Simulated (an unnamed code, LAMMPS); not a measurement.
**How well does each level of theory give the bulk modulus of graphite?**

Reference value: 33.8 ± 0.3 GPa (measured, room temperature, no zero-point or thermal correction, sources range from 33.8 to 35.8; as tabulated in Ouyang et al. (2019), arXiv:1912.06187).

| level (code) | value (GPa) | cell (Å³/atom) |
|---|---|---|
| LCBOP C.lcbop (LAMMPS) | 28.4 | 8.76 |
| LDA (unnamed code) | (withheld) | 8.61 |
| PBE (unnamed code) | 1.5 | 11.53 |
| PBEsol (unnamed code) | 7.7 | 9.53 |
| r²SCAN (unnamed code) | 20.5 | 9.21 |

Task: Some entries are withheld; supply them.

Result: 
- LDA (unnamed code), value (GPa): 28.1

Differences against the reference: LCBOP C.lcbop -16.0 %, LDA -16.9 %, PBE -96 %, PBEsol -77 %, r²SCAN -39 %.

Leaving aside LCBOP C.lcbop, which can be fitted to such values or carry a doubt: Closest of these to the reference: LDA (-16.9 %). PBE (-96 %) misses by most. All 4 levels lie below the reference. The very large misses of PBE and PBEsol come from the missing dispersion attraction between the layers: they bind the layers too weakly and too far apart, so the crystal is far too soft along the stacking axis.

The measured value isn't corrected to a static lattice, so vibrations enter the comparison. A static lattice is as a rule stiffer than a warm one, by over a tenth in soft solids.  LDA, PBE, PBEsol, r²SCAN: the cell comes from a level without a dispersion term, which matters for the spacing of layers, chains or molecules. Each level is taken at its own relaxed cell. Cutoffs differ between the levels. The unnamed code's density-functional and Hartree–Fock values are scalar-relativistic unless marked +SOC, with PAW data made under PBE.

Empirical potentials (LCBOP C.lcbop) are fitted to chosen data, which need not cover the solid at hand: agreement can be built in, and what lay outside the fit can be far off.

Differences are worked out from the printed values.
